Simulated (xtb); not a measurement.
xtb input (GFN1-xTB):

```bash
xtb mol.xyz --gfn 1 --opt tight --chrg 0 --uhf 0
```
mol.xyz:
```
2

Li    -0.00000000    -0.00000000    -1.36098014
Li     0.00000000     0.00000000     1.36098014
```

Output:

```
           -------------------------------------------------
          |                Calculation Setup                |
           -------------------------------------------------

           -------------------------------------------------
          |                 G F N 1 - x T B                 |
           -------------------------------------------------

        Reference                      10.1021/acs.jctc.7b00118
      * Hamiltonian:
        H0-scaling (s, p, d)           1.850000    2.250000    2.000000
        zeta-weighting                 0.000000
      * Dispersion:
        s8                             2.400000
        a1                             0.630000
        a2                             5.000000
        s9                             0.000000
      * Repulsion:
        kExp                           1.500000
        rExp                           1.000000
      * Coulomb:
        alpha                          2.000000
        third order                    atomic
        anisotropic                    false
      * Halogen bond correction:
        rad-scale                      1.300000
        damping                        0.440000

          ...................................................
          :                      SETUP                      :
          :.................................................:
          :  # basis functions                   8          :
          :  # atomic orbitals                   8          :
          :  # shells                            4          :
          :  # electrons                         2          :
          :  # halogen bonds                     0          :
          :  max. iterations                   250          :
          :  Hamiltonian                  GFN1-xTB          :
          :  restarted?                      false          :
          :  GBSA solvation                  false          :
          :  PC potential                    false          :
          :  electronic temp.          300.0000000     K    :
          :  accuracy                    1.0000000          :
          :  -> integral cutoff          0.2500000E+02      :
          :  -> integral neglect         0.1000000E-07      :
          :  -> SCF convergence          0.1000000E-05 Eh   :
          :  -> wf. convergence          0.2000000E-04 e    :
          :  Broyden damping             0.4000000          :
          :  net charge                          0          :
          :  unpaired electrons                  0          :
          ...................................................

 iter      E             dE          RMSdq      gap      omega  full diag
   1     -0.6990277 -0.699028E+00  0.294E+00    1.84       0.0  T
   2     -0.6990277 -0.209257E-07  0.176E+00    1.85       1.0  T
   3     -0.6990277 -0.117395E-07  0.106E-04    1.85     664.3  T
   4     -0.6990277 -0.222045E-15  0.306E-11    1.85  100000.0  T

   *** convergence criteria satisfied after 4 iterations ***

[...]
         #    Occupation            Energy/Eh            Energy/eV
      -------------------------------------------------------------
         1        2.0000           -0.3570933              -9.7170 (HOMO)
         2                         -0.2879710              -7.8361 (LUMO)
         3                         -0.2788015              -7.5866
         4                         -0.2788015              -7.5866
         5                          0.0214856               0.5847
         6                          0.2940656               8.0019
       ...                                ...                  ...
         8                          4.1411901             112.6875
      -------------------------------------------------------------
                  HL-Gap            0.0691223 Eh            1.8809 eV
             Fermi-level           -0.3222002 Eh           -8.7675 eV

 SCC (total)                   0 d,  0 h,  0 min,  0.000 sec
 SCC setup                      ...        0 min,  0.000 sec (  7.395%)
 Dispersion                     ...        0 min,  0.000 sec (  0.703%)
 classical contributions        ...        0 min,  0.000 sec (  0.308%)
 integral evaluation            ...        0 min,  0.000 sec ( 37.842%)
 iterations                     ...        0 min,  0.000 sec ( 13.975%)
 molecular gradient             ...        0 min,  0.000 sec ( 32.575%)
 printout                       ...        0 min,  0.000 sec (  6.246%)

         :::::::::::::::::::::::::::::::::::::::::::::::::::::
         ::                     SUMMARY                     ::
         :::::::::::::::::::::::::::::::::::::::::::::::::::::
         :: total energy              -0.705672893467 Eh    ::
         :: gradient norm              0.000000210643 Eh/a0 ::
         :: HOMO-LUMO gap              1.880912862288 eV    ::
         ::.................................................::
         :: SCC energy                -0.710470313688 Eh    ::
         :: -> electrostatic           0.000018465531 Eh    ::
         :: repulsion energy           0.004982876819 Eh    ::
         :: dispersion energy         -0.000185456598 Eh    ::
         :: halogen bond corr.         0.000000000000 Eh    ::
         :: add. restraining           0.000000000000 Eh    ::
         :: total charge              -0.000000000000 e     ::
         :::::::::::::::::::::::::::::::::::::::::::::::::::::

           -------------------------------------------------
          |                Property Printout                |
           -------------------------------------------------

    * Orbital Energies and Occupations

         #    Occupation            Energy/Eh            Energy/eV
      -------------------------------------------------------------
         1        2.0000           -0.3570933              -9.7170 (HOMO)
         2                         -0.2879710              -7.8361 (LUMO)
         3                         -0.2788015              -7.5866
         4                         -0.2788015              -7.5866
         5                          0.0214856               0.5847
         6                          0.2940656               8.0019
         7                          0.2940656               8.0019
         8                          4.1411901             112.6875
      -------------------------------------------------------------
                  HL-Gap            0.0691223 Eh            1.8809 eV
             Fermi-level           -0.3222002 Eh           -8.7675 eV

  Mulliken/CM5 charges         n(s)   n(p)   n(d)
     1Li    0.00000  0.00000   0.843  0.157  0.000
     2Li   -0.00000 -0.00000   0.843  0.157  0.000

Wiberg/Mayer (AO) data.
largest (>0.10) Wiberg bond orders for each atom

 ---------------------------------------------------------------------------
     #   Z sym  total        # sym  WBO       # sym  WBO       # sym  WBO
 ---------------------------------------------------------------------------
     1   3 Li   1.000 --     2 Li   1.000
     2   3 Li   1.000 --     1 Li   1.000
 ---------------------------------------------------------------------------

Topologies differ in total number of bonds
Writing topology from bond orders to xtbtopo.mol

 dipole moment from electron density (au)
     X       Y       Z
   0.0000  -0.0000  -0.0000  total (Debye):    0.000

           -------------------------------------------------
          |                Geometry Summary                 |
           -------------------------------------------------

      molecular mass/u    :       13.8800732
   center of mass at/Å    :        0.0000000       0.0000000       0.0000000
  moments of inertia/u·Å² :        0.0000000E+00   0.1751663E+02   0.1751663E+02
rotational constants/cm⁻¹ :             Infinity   0.9623787E+00   0.9623787E+00

 * 1 selected distances

     #   Z          #   Z                                           value/Å
     0   0          0   0                                         0.0000000 (max)

 * 0 distinct bonds (by element types)

   Z      Z             #   av. dist./Å        max./Å        min./Å

optimized geometry written to: xtbopt.xyz

           -------------------------------------------------
          | TOTAL ENERGY               -0.705672893467 Eh   |
          | GRADIENT NORM               0.000000210643 Eh/α |
          | HOMO-LUMO GAP               1.880912862288 eV   |
           -------------------------------------------------

------------------------------------------------------------------------
------------------------------------------------------------------------
 total:
 SCF:
 ANC optimizer:
Note: The following floating-point exceptions are signalling: IEEE_DIVIDE_BY_ZERO IEEE_DENORMAL
normal termination of xtb
```
